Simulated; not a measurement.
The crystal of Al₂InN₃ (Cmc2_1), relaxed at this level, has 12.16 Å³/atom and a gap on the mesh of 2.16 eV:

```
Al In N
1.0
     4.91700   -2.82772    0.00000
     4.91700    2.82772    0.00000
     0.00000    0.00000    5.24941
Al In N
4 2 6
Direct
  0.00843 0.33487 0.99174
  0.66513 0.99157 0.99174
  0.99157 0.66513 0.49174
  0.33487 0.00843 0.49174
  0.32208 0.67792 0.98700
  0.67792 0.32208 0.48700
  0.03669 0.33362 0.35573
  0.66638 0.96331 0.35573
  0.96331 0.66638 0.85573
  0.33362 0.03669 0.85573
  0.29832 0.70168 0.40606
  0.70168 0.29832 0.90606
```

From a supercell of 24 atoms with 12 N sites, N atoms were taken out at random (neutral cells). Vacancies this close interact, so the results aren't those of isolated ones. Each cell was relaxed without symmetry on coarser meshes and computed once more; the crystal stands on its own mesh of 6×6×6. Computed with an electronic-structure code, DFT PBE, scalar-relativistic, plane waves, PAW.

Plane waves to 420 eV, a k mesh through Γ of 7×5×5 on the computed 23-atom cell and Gaussian smearing (0.10 eV); no spin polarisation.

The relaxation ran on 3×2×2 (shifted) and then 4×3×3 k points with a smearing of 0.1 eV, from sites shaken by 0.02 Å.

Question: What do the vacancies cost, and what do they do to volume and gap?

Answer: One draw a row:

```
atoms removed energy a vacancy, N at its standard state (eV) cell volume / perfect gap on mesh (eV) P (GPa) largest force (eV/Å)
            1                                            3.32                  1.003              0.00      0.0                  0.03
            3                                            3.30                  0.994              0.00      0.0                  0.04
            4                                            3.17                  0.982              0.02      0.0                  0.02
```

An odd mesh misses points on the zone edge, so a gap read on it can be too wide. Spin polarisation was left out, and a magnetic state may lie lower.

Cost: 6 runs of about 24 core-minutes in all (earlier runs that led there not counted), on Arm Neoverse V2 (shared hosts).